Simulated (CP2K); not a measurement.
# C3HN (cyanoacetylene), step by step

Aim: energy and gradient (B3LYP/6-31G*), then energy and gradient, then energy and forces of C3HN (cyanoacetylene). The setting varied is the solver. 

The calculation is run with CP2K 2026.2.

**The experiment to reproduce.**

NIST CCCBDB quotes, for the gas: dipole moment 3.72 D.

The results are compared with them further down.

### Step 1. Starting point

The species is C3HN (5 atoms), meant as a singlet with charge 0. As SMILES, `C#CC#N`. Geometry: relaxed at PBE0-D4/def2-TZVP.

Bond lengths: C1–C2 1.201 Å, C2–C3 1.369 Å, C3–N4 1.154 Å, C1–H5 1.066 Å. Angles: C1–C2–C3 180.0°, C2–C3–N4 180.0°, C2–C1–H5 179.9°.

### Step 2. Energy and gradient at B3LYP/6-31G(d) (spherical functions) (run 1)

The input, calc.inp:

```
&FORCE_EVAL
 METHOD QUICKSTEP
 &DFT
  BASIS_SET_FILE_NAME ./6_31gs.basis
  POTENTIAL_FILE_NAME POTENTIAL
  &QS
   METHOD GAPW
   EPS_DEFAULT 1.0E-10
  &END QS
  &MGRID
   CUTOFF 280
   REL_CUTOFF 50
   NGRIDS 4
  &END MGRID
  &POISSON
   PERIODIC NONE
   POISSON_SOLVER MULTIPOLE
  &END POISSON
  &SCF
   SCF_GUESS ATOMIC
   EPS_SCF 1.0E-06
   MAX_SCF 50
   &OT
    MINIMIZER DIIS
    PRECONDITIONER FULL_ALL
   &END OT
   &OUTER_SCF
    EPS_SCF 1.0E-06
    MAX_SCF 6
   &END OUTER_SCF
  &END SCF
  &XC
   &XC_FUNCTIONAL
    &HYB_GGA_XC_B3LYP
    &END HYB_GGA_XC_B3LYP
   &END XC_FUNCTIONAL
   &HF
    FRACTION 0.2
    &SCREENING
     EPS_SCHWARZ 1.0E-09
    &END SCREENING
    &MEMORY
     MAX_MEMORY 1050
    &END MEMORY
   &END HF
  &END XC
  &PRINT
   &MOMENTS
    PERIODIC F
    REFERENCE COM
    MAX_MOMENT 1
   &END MOMENTS
   &MO_CUBES
    NLUMO 3
    NHOMO -1
    WRITE_CUBE F
   &END MO_CUBES
   &HIRSHFELD OFF
   &END HIRSHFELD
  &END PRINT
 &END DFT
 &SUBSYS
  &CELL
   ABC 7.6 11.7 7.6
   PERIODIC NONE
  &END CELL
  &COORD
   C      3.646950     7.160450     3.962450
   C      3.784450     5.976350     3.815750
   C      3.942250     4.626850     3.648650
   N      4.075850     3.489050     3.508050
   H      3.524150     8.210950     4.091950
  &END COORD
  &KIND C
   BASIS_SET 6-31Gs
   POTENTIAL ALL
  &END KIND
  &KIND N
   BASIS_SET 6-31Gs
   POTENTIAL ALL
  &END KIND
  &KIND H
   BASIS_SET 6-31Gs
   POTENTIAL ALL
  &END KIND
 &END SUBSYS
 &PRINT
  &FORCES ON
  &END FORCES
 &END PRINT
&END FORCE_EVAL

&GLOBAL
 PROJECT calc
 RUN_TYPE ENERGY_FORCE
 PRINT_LEVEL MEDIUM
&END GLOBAL
```

On the command line:

```
$ OMP_NUM_THREADS=1 cp2k.psmp -i calc.inp > calc.out 2>&1
```

Output:

```text
CP2K| version string:                                       CP2K version 2026.2
[...]
 GLOBAL| Method name                                                        CP2K
[...]
 GLOBAL| Run type                                                   ENERGY_FORCE
[...]
 DFT| Spin restricted Kohn-Sham (RKS) calculation                            RKS
 DFT| Multiplicity                                                             1
[...]
 DFT| Charge                                                                   0
[...]
 FUNCTIONAL| HYB_GGA_XC_B3LYP:
[...]
 QS| Method:                                                                GAPW
[...]
 QS| Density cutoff [a.u.]:                                                140.0
[...]
 QS| Relative density cutoff [a.u.]:                                        25.0
[...]
                             - Atoms:                                          5
[...]
                             - Spherical basis functions:                     58
[...]
 Number of electrons:                                                         26
[...]
     1 OT DIIS     0.15E+00    1.3     0.21930334      -164.5115842181 -1.65E+02
[...]
     5 OT DIIS     0.15E+00    0.5     0.00000044      -169.5668657714 -1.05E-10
  *** SCF run converged in     5 steps ***
[...]
  Overlap energy of the core charge distribution:               0.00009912020128
  Self energy of the core charge distribution:               -136.54829055920763
  Core Hamiltonian energy:                                    -29.14986016876537
  Hartree energy:                                              52.98793549562156
  Exchange-correlation energy:                                 -6.92409596939466
  Hartree-Fock Exchange energy:                                -4.47912174270257
[...]
 ENERGY| Total FORCE_EVAL ( QS ) energy [hartree]           -169.566865771440092
[...]
```

Run time: 35 s. Hardware: 1 thread of Intel Xeon 6975P-C (Granite Rapids), shared host; peak memory 0.49 GiB.

### Step 3. Energy and forces at B3LYP/6-31G(d) (spherical functions) (run 2)

The input, calc.inp:

```
&GLOBAL
  PROJECT calc
  RUN_TYPE ENERGY_FORCE
  PRINT_LEVEL MEDIUM
&END GLOBAL
&FORCE_EVAL
  METHOD QS
  &DFT
    BASIS_SET_FILE_NAME ./6_31gs.basis
    POTENTIAL_FILE_NAME POTENTIAL
    CHARGE 0
    MULTIPLICITY 1
    &QS
      METHOD GAPW
      EPS_DEFAULT 1.0E-10
    &END QS
    &MGRID
      CUTOFF 280
      REL_CUTOFF 50
      NGRIDS 4
    &END MGRID
    ! isolated system
    &POISSON
      PERIODIC NONE
      POISSON_SOLVER MULTIPOLE
    &END POISSON
    ! self-consistent field
    &SCF
      SCF_GUESS ATOMIC
      EPS_SCF 1.0E-06
      MAX_SCF 50
      &OT ON
        MINIMIZER CG
        PRECONDITIONER FULL_SINGLE_INVERSE
      &END OT
      &OUTER_SCF
        EPS_SCF 1.0E-06
        MAX_SCF 6
      &END OUTER_SCF
    &END SCF
    &XC
      &XC_FUNCTIONAL
        &HYB_GGA_XC_B3LYP
        &END HYB_GGA_XC_B3LYP
      &END XC_FUNCTIONAL
      &HF
        FRACTION 0.2
        &SCREENING
          EPS_SCHWARZ 1.0E-09
          SCREEN_ON_INITIAL_P F
        &END SCREENING
        &INTERACTION_POTENTIAL
          POTENTIAL_TYPE COULOMB
        &END INTERACTION_POTENTIAL
        &MEMORY
          MAX_MEMORY 1050
        &END MEMORY
      &END HF
    &END XC
    ! extra output
    &PRINT
      &MOMENTS
        PERIODIC F
        REFERENCE COM
        MAX_MOMENT 1
      &END MOMENTS
      &MO_CUBES
        NLUMO 3
        NHOMO -1
        WRITE_CUBE F
      &END MO_CUBES
      &HIRSHFELD OFF
      &END HIRSHFELD
    &END PRINT
  &END DFT
  ! atoms, cell and kinds
  &SUBSYS
    ! vacuum box
    &CELL
      ABC [angstrom] 7.6 11.7 7.6
      PERIODIC NONE
    &END CELL
    &COORD
      C      3.646950     7.160450     3.962450
      C      3.784450     5.976350     3.815750
      C      3.942250     4.626850     3.648650
      N      4.075850     3.489050     3.508050
      H      3.524150     8.210950     4.091950
    &END COORD
    &KIND C
      BASIS_SET 6-31Gs
      POTENTIAL ALL
    &END KIND
    &KIND N
      BASIS_SET 6-31Gs
      POTENTIAL ALL
    &END KIND
    &KIND H
      BASIS_SET 6-31Gs
      POTENTIAL ALL
    &END KIND
  &END SUBSYS
  ! extra output
  &PRINT
    &FORCES ON
    &END FORCES
  &END PRINT
&END FORCE_EVAL
```

On the command line:

```
$ OMP_NUM_THREADS=1 cp2k.psmp -i calc.inp -o calc.out
```

Output:

```text
CP2K| version string:                                       CP2K version 2026.2
[...]
 GLOBAL| Method name                                                        CP2K
[...]
 GLOBAL| Run type                                                   ENERGY_FORCE
[...]
 DFT| Spin restricted Kohn-Sham (RKS) calculation                            RKS
 DFT| Multiplicity                                                             1
[...]
 DFT| Charge                                                                   0
[...]
 FUNCTIONAL| HYB_GGA_XC_B3LYP:
[...]
 QS| Method:                                                                GAPW
[...]
 QS| Density cutoff [a.u.]:                                                140.0
[...]
 QS| Relative density cutoff [a.u.]:                                        25.0
[...]
                             - Atoms:                                          5
[...]
                             - Spherical basis functions:                     58
[...]
 Number of electrons:                                                         26
[...]
     1 OT CG       0.80E-01    1.3     0.68662979      -164.5115842181 -1.65E+02
[...]
    36 OT CG       0.23E-01    0.5     0.00000076      -169.5668657847 -8.47E-12
  *** SCF run converged in    36 steps ***
[...]
  Overlap energy of the core charge distribution:               0.00009912020128
  Self energy of the core charge distribution:               -136.54829055920763
  Core Hamiltonian energy:                                    -29.14985741284226
  Hartree energy:                                              52.98793303219113
  Exchange-correlation energy:                                 -6.92409639416433
  Hartree-Fock Exchange energy:                                -4.47912185003617
[...]
 ENERGY| Total FORCE_EVAL ( QS ) energy [hartree]           -169.566865784655363
[...]
```

It took 82 s on 1 thread of Intel Xeon 6975P-C (Granite Rapids), shared host; peak memory 0.49 GiB.

### Step 4. Energy and gradient at B3LYP/6-31G(d) (spherical functions) (run 3)

The input, run.inp:

```
&GLOBAL
   PROJECT run
   RUN_TYPE ENERGY_FORCE
   PRINT_LEVEL MEDIUM
&END

&FORCE_EVAL
   METHOD QS
   &DFT
      BASIS_SET_FILE_NAME ./6_31gs.basis
      POTENTIAL_FILE_NAME POTENTIAL
      CHARGE 0
      MULTIPLICITY 1
      &QS
         METHOD GAPW
         EPS_DEFAULT 1.0E-10
      &END
      &MGRID
         CUTOFF 280
         REL_CUTOFF 50
         NGRIDS 4
      &END
      ! cluster boundary conditions
      &POISSON
         PERIODIC NONE
         POISSON_SOLVER MULTIPOLE
      &END
      ! self-consistent field
      &SCF
         SCF_GUESS ATOMIC
         EPS_SCF 1.0E-06
         MAX_SCF 150
         ADDED_MOS 5
         &DIAGONALIZATION
            ALGORITHM STANDARD
         &END
         &MIXING
            METHOD DIRECT_P_MIXING
            ALPHA 0.4
         &END
      &END
      &XC
         &XC_FUNCTIONAL
            &HYB_GGA_XC_B3LYP
            &END
         &END
         &HF
            FRACTION 0.2
            &SCREENING
               EPS_SCHWARZ 1.0E-09
               SCREEN_ON_INITIAL_P F
            &END
            &INTERACTION_POTENTIAL
               POTENTIAL_TYPE COULOMB
            &END
            &MEMORY
               MAX_MEMORY 1050
            &END
         &END
      &END
      ! extra output
      &PRINT
         &MOMENTS
            PERIODIC F
            REFERENCE COM
            MAX_MOMENT 1
         &END
         &MO ON
            ENERGIES T
            OCCUPATION_NUMBERS T
            NDIGITS 6
            &EACH
               QS_SCF 0
            &END
            ADD_LAST NUMERIC
         &END
         &HIRSHFELD OFF
         &END
      &END
   &END
   &SUBSYS
      ! box in angstrom
      &CELL
         ABC [angstrom] 7.6 11.7 7.6
         PERIODIC NONE
      &END
      &COORD
         C      3.646950     7.160450     3.962450
         C      3.784450     5.976350     3.815750
         C      3.942250     4.626850     3.648650
         N      4.075850     3.489050     3.508050
         H      3.524150     8.210950     4.091950
      &END
      &KIND C
         BASIS_SET 6-31Gs
         POTENTIAL ALL
      &END
      &KIND N
         BASIS_SET 6-31Gs
         POTENTIAL ALL
      &END
      &KIND H
         BASIS_SET 6-31Gs
         POTENTIAL ALL
      &END
   &END
   &PRINT
      &FORCES ON
      &END
   &END
&END
```

On the command line:

```
$ OMP_NUM_THREADS=1 cp2k.psmp run.inp > run.out
```

Output:

```text
CP2K| version string:                                       CP2K version 2026.2
[...]
 GLOBAL| Method name                                                        CP2K
[...]
 GLOBAL| Run type                                                   ENERGY_FORCE
[...]
 DFT| Spin restricted Kohn-Sham (RKS) calculation                            RKS
 DFT| Multiplicity                                                             1
[...]
 DFT| Charge                                                                   0
[...]
 FUNCTIONAL| HYB_GGA_XC_B3LYP:
[...]
 QS| Method:                                                                GAPW
[...]
 QS| Density cutoff [a.u.]:                                                140.0
[...]
 QS| Relative density cutoff [a.u.]:                                        25.0
[...]
                             - Atoms:                                          5
[...]
                             - Spherical basis functions:                     58
[...]
 Number of electrons:                                                         26
[...]
     1 P_Mix/Diag. 0.40E+00    1.3     0.75008165      -170.3241729676 -1.70E+02
[...]
    15 DIIS/Diag.  0.38E-06    0.5     0.00000014      -169.5668657846 -1.82E-11
  *** SCF run converged in    15 steps ***
[...]
  Overlap energy of the core charge distribution:               0.00009912020128
  Self energy of the core charge distribution:               -136.54829055920763
  Core Hamiltonian energy:                                    -29.14985976612911
  Hartree energy:                                              52.98793537458786
  Exchange-correlation energy:                                 -6.92409603392956
  Hartree-Fock Exchange energy:                                -4.47912176662296
[...]
 ENERGY| Total FORCE_EVAL ( QS ) energy [hartree]           -169.566865784622991
[...]
```

Wall time 14 s (1 thread of Intel Xeon 6975P-C (Granite Rapids), shared host); peak memory 0.49 GiB.

### Step 5. What came out

| quantity | value |
| --- | --- |
| run 1, B3LYP/6-31G*: total energy | -169.56687 Eh |
| run 1, B3LYP/6-31G*: dipole moment | 3.82 D |
| run 1, B3LYP/6-31G*: HOMO energy | -8.41 eV |
| run 1, B3LYP/6-31G*: LUMO energy | -1.37 eV |
| run 1, B3LYP/6-31G*: HOMO–LUMO gap | 7.04 eV |
| run 1, B3LYP/6-31G*: largest force on an atom | 1.530 eV/Å |

What this shows: The largest force (run 1, B3LYP/6-31G*) is 1.53 eV/Å: the shape isn't a stationary point for this species at this level. The largest force (run 3, B3LYP/6-31G*) is 1.53 eV/Å: the shape isn't a stationary point for this species at this level. The largest force (run 2, B3LYP/6-31G*) is 1.53 eV/Å: the shape isn't a stationary point for this species at this level. Experiment gives 3.72 D for the dipole moment (NIST CCCBDB), so the computed value is 0.10 D (2.7 %) too high.
